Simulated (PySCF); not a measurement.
# NO+ (nitrosonium) at BHLYP/aug-cc-pVTZ

What is the vertical singlet–triplet gap of NO+ (nitrosonium) at BHLYP/aug-cc-pVTZ? The job is set up through a Python script.

Program for the calculation: PySCF 2.14.0.

2 further runs of the same task are left out: 2 set aside as unsound or not needed. Runs told in other sessions of the task aren't counted.

**1. The molecule**

NO+: 2 atoms, total charge +1, spin state singlet. SMILES: `N#[O+]`. The bond length is the measured one.

Bond lengths: N1–O2 1.063 Å.

**2. The energy at BHLYP/aug-cc-pVTZ**

start.xyz

```xyz
2

N      0.000000     0.000000     0.000000
O      0.000000     0.000000     1.063220
```

job.py

```python
# nitrosyl
from pyscf import gto, dft

mol = gto.M(
    atom='start.xyz',
    charge=1,
    verbose=4,
    basis='aug-cc-pvtz',
    spin=0,
    max_memory=1860,
)

ks = dft.RKS(mol)
ks.xc = 'bhandhlyp'
ks.conv_tol = 1e-10
ks.grids.level = 5
ks.kernel()
if not ks.converged:
    ks = ks.newton().run(ks.mo_coeff, ks.mo_occ)

e_tot = ks.e_tot
print('Final energy', e_tot)
```

Command:

```console
$ OMP_NUM_THREADS=1 python job.py
```

Standard output:

```text
PySCF version 2.14.0

[INPUT] num. atoms = 2
[INPUT] num. electrons = 14
[INPUT] charge = 1
[INPUT] spin (= nelec alpha-beta = 2S) = 0
[INPUT] symmetry False subgroup None
[INPUT] Mole.unit = angstrom
[INPUT] Symbol           X                Y                Z      unit          X                Y                Z       unit  Magmom
[INPUT]  1 N      0.000000000000   0.000000000000   0.000000000000 AA    0.000000000000   0.000000000000   0.000000000000 Bohr   0.0
[INPUT]  2 O      0.000000000000   0.000000000000   1.063220000000 AA    0.000000000000   0.000000000000   2.009194610160 Bohr   0.0

nuclear repulsion = 27.8718645355806
number of shells = 26
number of NR pGTOs = 116
number of NR cGTOs = 92
basis = aug-cc-pvtz
ecp = {}

******** <class 'pyscf.dft.rks.RKS'> ********
method = RKS
initial guess = minao
damping factor = 0
level_shift factor = 0
DIIS = <class 'pyscf.scf.diis.CDIIS'>
diis_start_cycle = 1
diis_space = 8
diis_damp = 0
SCF conv_tol = 1e-10
SCF conv_tol_grad = None
SCF max_cycles = 50
direct_scf = True
direct_scf_tol = 1e-13
XC library pyscf.dft.libxc version 7.0.0
    S. Lehtola, C. Steigemann, M. J.T. Oliveira, and M. A.L. Marques.,  SoftwareX 7, 1–5 (2018)
XC functionals = bhandhlyp
    Defined through Gaussian implementation.
radial grids:
    Treutler-Ahlrichs [JCP 102, 346 (1995); DOI:10.1063/1.469408] (M4) radial grids

becke partition: Becke, JCP 88, 2547 (1988); DOI:10.1063/1.454033
pruning grids: <function nwchem_prune>
grids dens level: 5
symmetrized grids: False
atomic radii adjust function: <function treutler_atomic_radii_adjust>
small_rho_cutoff = 0
Set gradient conv threshold to 1e-05
Initial guess from minao.
tot grids = 85096
init E= -130.28510590441
  HOMO = -0.491427120232025  LUMO = -0.0842427680387661  gap/eV = 11.08005
cycle= 1 E= -129.427117962756  delta_E= 0.858  |g|= 0.648  |ddm|=  1.2
  HOMO = -1.10638581295193  LUMO = -0.529728240597931  gap/eV = 15.69165
cycle= 2 E= -129.392556118804  delta_E= 0.0346  |g|= 0.894  |ddm|= 0.602
  HOMO = -1.04197773027729  LUMO = -0.468181253628966  gap/eV = 15.61380
cycle= 3 E= -129.512760250903  delta_E= -0.12  |g|= 0.231  |ddm|= 0.364
  HOMO = -1.01409589814286  LUMO = -0.428009172620324  gap/eV = 15.94823
cycle= 4 E= -129.520506980285  delta_E= -0.00775  |g|= 0.0106  |ddm|= 0.0769
  HOMO = -1.01083323688797  LUMO = -0.422353341764829  gap/eV = 16.01335
cycle= 5 E= -129.520529135012  delta_E= -2.22e-05  |g|= 0.00122  |ddm|= 0.00877
  HOMO = -1.01071323544817  LUMO = -0.422253081280231  gap/eV = 16.01282
cycle= 6 E= -129.520529366311  delta_E= -2.31e-07  |g|= 0.000179  |ddm|= 0.000982
  HOMO = -1.01080249795405  LUMO = -0.422323284429641  gap/eV = 16.01334
cycle= 7 E= -129.520529372938  delta_E= -6.63e-09  |g|= 1.36e-05  |ddm|= 0.00015
  HOMO = -1.01080423850694  LUMO = -0.422323461649305  gap/eV = 16.01338
cycle= 8 E= -129.520529372971  delta_E= -3.33e-11  |g|= 7.14e-07  |ddm|= 1.45e-05
  HOMO = -1.0108042524282  LUMO = -0.422323515339644  gap/eV = 16.01338
Extra cycle  E= -129.520529372971  delta_E= 3.13e-13  |g|= 1.05e-06  |ddm|= 9.5e-07
converged SCF energy = -129.520529372971
Final energy -129.5205293729706
```

Wall time 4.5 s (1 thread of Arm Neoverse V2, shared host); peak memory 0.42 GiB.

**3. The triplet at the same level**

geometry.xyz

```xyz
2
NO
N      0.000000     0.000000     0.000000
O      0.000000     0.000000     1.063220
```

run.py

```python
from pyscf import gto, dft

system = gto.Mole()
system.atom = 'geometry.xyz'
system.verbose = 3
system.spin = 2
system.basis = 'aug-cc-pvtz'
system.charge = 1
system.max_memory = 1860
system.build()

myscf = dft.UKS(system)
myscf.xc = 'bhandhlyp'
myscf.conv_tol = 1e-10
myscf.grids.level = 5
myscf.kernel()
if not myscf.converged:
    myscf = myscf.newton().run(myscf.mo_coeff, myscf.mo_occ)

energy = myscf.e_tot
print('E = %.10f Eh' % energy)
```

Command:

```console
$ OMP_NUM_THREADS=1 python run.py
```

Standard output:

```text
WARN: HOMO -0.0842427680387459 >= LUMO -0.491427120232025

WARN: HOMO -0.797235316210603 >= LUMO -0.875275156864578

WARN: HOMO -0.763843595136272 >= LUMO -0.767869316598301

converged SCF energy = -129.243835847908  <S^2> = 2.0224043  2S+1 = 3.0148992
E = -129.2438358479 Eh
```

It took 11 s on 1 thread of Arm Neoverse V2, shared host; peak memory 0.43 GiB.

**4. Results**

At BHLYP/aug-cc-pVTZ:

```
                                        quantity          value
                           singlet: total energy  -129.52053 Eh
                            singlet: HOMO energy      -27.51 eV
                            singlet: LUMO energy      -11.49 eV
                          singlet: HOMO–LUMO gap       16.01 eV
                           triplet: total energy  -129.24384 Eh
     triplet: HOMO energy (highest over α and β)      -19.57 eV
      triplet: LUMO energy (lowest over α and β)      -18.81 eV
                                   triplet: ⟨S²⟩          2.022
vertical energy of the triplet above the singlet       7.529 eV
```

**Reading.** At this shape the triplet lies 7.53 eV (174 kcal/mol) above the singlet.
